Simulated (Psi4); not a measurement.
**C4H6 (1-methylcyclopropene) at wB97M-V/def2-SVP**

Aim: the vertical ionisation energy of C4H6 (1-methylcyclopropene) at wB97M-V/def2-SVP, from 2 runs. 

The calculation is run with Psi4 1.11.

**What was measured.**

NIST CCCBDB quotes, for the gas: dipole moment 0.84 D.

The runs below are set against these values where they give the same quantity.

### Step 1. The molecule

The species is C4H6 (10 atoms), meant as a singlet with charge 0. SMILES: `CC1=CC1`. Geometry: relaxed at PBE0-D4/def2-TZVP.

Bond lengths: C1–C2 1.466 Å, C2–C3 1.289 Å, C2–C4 1.499 Å, C3–C4 1.499 Å, C1–H5 1.091 Å, C1–H6 1.094 Å, C1–H7 1.094 Å, C3–H8 1.077 Å, C4–H9 1.092 Å, C4–H10 1.092 Å. Some angles: C1–C2–C3 152.0°, C1–C2–C4 143.5°, C3–C2–C4 64.5°, C2–C3–C4 64.5°, C2–C4–C3 50.9°, C2–C1–H5 111.7°, C2–C1–H6 110.4°, C2–C1–H7 110.4°, C2–C3–H8 150.2°, C4–C3–H8 145.2°.

### Step 2. A single-point energy at wB97M-V/def2-SVP

run.py

```python
import psi4

psi4.set_memory('1600 MB')
psi4.set_num_threads(1)
psi4.set_output_file('c4h6.out', False)

geom = psi4.geometry("""
C     -1.052000     0.764450    -0.696000
C     -0.077490    -0.131870    -0.065620
C      0.394240    -1.304990     0.184780
C      1.141980    -0.163730     0.805090
H     -1.795560     0.210480    -1.271520
H     -1.567100     1.360960     0.062940
H     -0.545630     1.469970    -1.361510
H      0.347530    -2.374650     0.071740
H      1.046760     0.029530     1.875710
H      2.107280     0.139860     0.394370
symmetry c1
""")

options = {'puream': True, 'e_convergence': 1e-09, 'd_convergence': 1e-08, 'scf_type': 'pk', 'dft_radial_points': 99, 'dft_spherical_points': 590}
psi4.set_options(options)

energy_value = psi4.energy("wb97m-v/def2-SVP")
print('E =', round(energy_value, 9))
for k, v in sorted(psi4.core.scalar_variables().items()):
    print(f'{k:45s} {v:18.10f}')
```

Launch:

```console
python run.py
```

c4h6.out:

```text
[...]
  Running in c1 symmetry.
[...]
  Nuclear repulsion =  108.734770491824406
[...]
  Multiplicity = 1
[...]
  Nalpha       = 15
  Nbeta        = 15
[...]
    Number of basis functions: 86
[...]
   @RKS iter   1:  -155.58579330008553   -2.91508e-01   5.99081e-03 DIIS/ADIIS
[...]
   @RKS iter  12:  -155.74302574521968   -3.49587e-12   3.70942e-09 DIIS
[...]
    Orbital Energies [Eh]
    ---------------------
    Doubly Occupied:
       1A    -10.369531     2A    -10.366114     3A    -10.358416
       4A    -10.357554     5A     -0.986250     6A     -0.845615
       7A     -0.695498     8A     -0.635232     9A     -0.570907
      10A     -0.550126    11A     -0.531147    12A     -0.503000
      13A     -0.427464    14A     -0.379643    15A     -0.331365
[...]
  @RKS Final Energy:  -155.74302574521968
   => Energetics <=
    Nuclear Repulsion Energy =            108.7347704918244062
    One-Electron Energy =                -422.8757020433367302
    Two-Electron Energy =                 174.8077167289389422
    DFT Exchange-Correlation Energy =     -16.5277618173227019
    Empirical Dispersion Energy =           0.0000000000000000
    VV10 Nonlocal Energy =                  0.1179508946764113
    Total Energy =                       -155.7430257452196827
[...]
 Multipole Moments:
 ------------------------------------------------------------------------------------
     Multipole            Electronic (a.u.)      Nuclear  (a.u.)        Total (a.u.)
 ------------------------------------------------------------------------------------
 L = 1.  Multiply by 2.5417464519 to convert [e a0] to [Debye]
 Dipole X            :          0.5496095           -0.8465822           -0.2969727
 Dipole Y            :         -1.6602487            1.7403968            0.0801481
 Dipole Z            :          0.2687992           -0.4751089           -0.2063098
 Magnitude           :                                                    0.3703785
[...]
```

On the terminal:

```text
E = -155.743025745
CURRENT ENERGY                                   -155.7430257452
CURRENT REFERENCE ENERGY                         -155.7430257452
DD SOLVATION ENERGY                                 0.0000000000
DFT FUNCTIONAL TOTAL ENERGY                      -155.7430257452
DFT TOTAL ENERGY                                 -155.7430257452
DFT VV10 ENERGY                                     0.1179508947
DFT XC ENERGY                                     -16.5277618173
GRID ELECTRONS ALPHA                               15.0000001300
GRID ELECTRONS BETA                                15.0000001300
GRID ELECTRONS TOTAL                               30.0000002600
NUCLEAR REPULSION ENERGY                          108.7347704918
ONE-ELECTRON ENERGY                              -422.8757020433
PCM POLARIZATION ENERGY                             0.0000000000
PE ENERGY                                           0.0000000000
SCF ITERATION ENERGY                             -155.7430257452
SCF ITERATIONS                                     12.0000000000
SCF TOTAL ENERGY                                 -155.7430257452
TWO-ELECTRON ENERGY                               174.8077167289
XC GRID RADIAL POINTS                              99.0000000000
XC GRID SPHERICAL POINTS                          590.0000000000
XC GRID TOTAL POINTS                           550300.0000000000
```

Wall time 2.7 min (1 thread of Intel Xeon Platinum 8488C (Sapphire Rapids), shared host); peak memory 1 GiB.

### Step 3. The doublet cation at the same level

c4h6.json

```json
{
 "schema_name": "qcschema_input",
 "schema_version": 1,
 "molecule": {
  "schema_name": "qcschema_molecule",
  "schema_version": 2,
  "symbols": ["C", "C", "C", "C", "H", "H", "H", "H", "H", "H"],
  "geometry": [-1.98799188, 1.44460114, -1.31524938, -0.14643488, -0.24919818, -0.12400383, 0.74500563, -2.4660737, 0.34918359, 2.15802944, -0.30940486, 1.52139961, -3.39311664, 0.39774955, -2.40282456, -2.96138981, 2.57184167, 0.11893936, -1.03109127, 2.77784071, -2.57288102, 0.65673652, -4.48743814, 0.13556895, 1.97808972, 0.05580361, 3.54457819, 3.98218207, 0.2642971, 0.74525129],
  "molecular_charge": 1,
  "molecular_multiplicity": 2,
  "fix_symmetry": "c1"
 },
 "driver": "energy",
 "model": {
  "method": "wb97m-v",
  "basis": "def2-SVP"
 },
 "keywords": {
  "reference": "uks",
  "puream": true,
  "e_convergence": 1e-09,
  "d_convergence": 1e-08,
  "scf_type": "pk",
  "dft_radial_points": 99,
  "dft_spherical_points": 590,
  "maxiter": 100
 }
}
```

Launch:

```console
psi4 --qcschema c4h6.json -n 1 --memory 1600MB
```

stdout:

```text
[...]
  Running in c1 symmetry.
[...]
  Nuclear repulsion =  108.734770454525190
[...]
  Multiplicity = 2
[...]
  Nalpha       = 15
  Nbeta        = 14
[...]
    Number of basis functions: 86
[...]
   @UKS iter   1:  -155.32732640579539   -3.30413e-02   4.24196e-03 DIIS/ADIIS
[...]
   @UKS iter  14:  -155.40564266827096   -6.59384e-12   5.98562e-09 DIIS
[...]
   @S^2 Observed:                7.524173673E-01
[...]
    Orbital Energies [Eh]
    ---------------------
    Alpha Occupied:
       1A    -10.676751     2A    -10.668392     3A    -10.619392
       4A    -10.578207     5A     -1.289238     6A     -1.077521
       7A     -0.972282     8A     -0.901596     9A     -0.822814
      10A     -0.815530    11A     -0.763320    12A     -0.730304
      13A     -0.691976    14A     -0.638246    15A     -0.621593
    Alpha Virtual:
      16A     -0.171190    17A     -0.040505    18A     -0.030196
      19A     -0.012927    20A     -0.005710    21A      0.018027
      22A      0.033805    23A      0.047909    24A      0.074774
      25A      0.101496    26A      0.168235    27A      0.211500
[...]
  @UKS Final Energy:  -155.40564266827096
   => Energetics <=
    Nuclear Repulsion Energy =            108.7347704545251901
    One-Electron Energy =                -415.1310598928771469
    Two-Electron Energy =                 167.2447696557931067
    DFT Exchange-Correlation Energy =     -16.3694548445076364
    Empirical Dispersion Energy =           0.0000000000000000
    VV10 Nonlocal Energy =                  0.1153319587955257
    Total Energy =                       -155.4056426682709571
[...]
 Multipole Moments:
 ------------------------------------------------------------------------------------
     Multipole            Electronic (a.u.)      Nuclear  (a.u.)        Total (a.u.)
 ------------------------------------------------------------------------------------
 L = 1.  Multiply by 2.5417464519 to convert [e a0] to [Debye]
 Dipole X            :          0.9791095           -0.8465822            0.1325273
 Dipole Y            :         -1.9231011            1.7403968           -0.1827044
 Dipole Z            :          0.5567904           -0.4751089            0.0816814
 Magnitude           :                                                    0.2400338
[...]
```

The result, in JSON:

```text
{
 "driver": "energy",
 "model": {
  "method": "wb97m-v",
  "basis": "def2-SVP"
 },
 "success": true,
 "return_result": -155.40564266827096,
 "properties": {
  "calcinfo_nbasis": 86,
  "calcinfo_nmo": 86,
  "calcinfo_nalpha": 15,
  "calcinfo_nbeta": 14,
  "calcinfo_natom": 10,
  "nuclear_repulsion_energy": 108.73477045452519,
  "return_energy": -155.40564266827096,
  "scf_one_electron_energy": -415.13105989287715,
  "scf_two_electron_energy": 167.2447696557931,
  "scf_vv10_energy": 0.11533195879552573,
  "scf_xc_energy": -16.369454844507636,
  "scf_dipole_moment": [0.1325273450339144, -0.1827043716345762, 0.0816814452765815],
  "scf_total_energy": -155.40564266827096,
  "scf_iterations": 14
 }
}
```

It took 3.2 min on 1 thread of Intel Xeon Platinum 8488C (Sapphire Rapids), shared host; peak memory 1 GiB.

### Step 4. What came out

At wB97M-V/def2-SVP:

| quantity | value |
| --- | --- |
| singlet C4H6: total energy | -155.74303 Eh |
| singlet C4H6: dipole moment | 0.94 D |
| singlet C4H6: HOMO energy | -9.02 eV |
| singlet C4H6: LUMO energy | 2.97 eV |
| singlet C4H6: HOMO–LUMO gap | 11.99 eV |
| doublet cation: total energy | -155.40564 Eh |
| doublet cation: HOMO energy (highest over α and β) | -16.91 eV |
| doublet cation: LUMO energy (lowest over α and β) | -9.31 eV |
| doublet cation: ⟨S²⟩ | 0.752 |
| vertical ionisation energy (to the doublet cation) | 9.181 eV |

What this shows: Removing an electron at fixed nuclei costs 9.18 eV (212 kcal/mol). The negative HOMO energy of the first species, 9.02 eV, lies 0.16 eV below that difference. At wB97M-V/def2-SVP: The measured dipole moment is 0.84 D (NIST CCCBDB); the computed value is 0.10 D (12 %) too high.
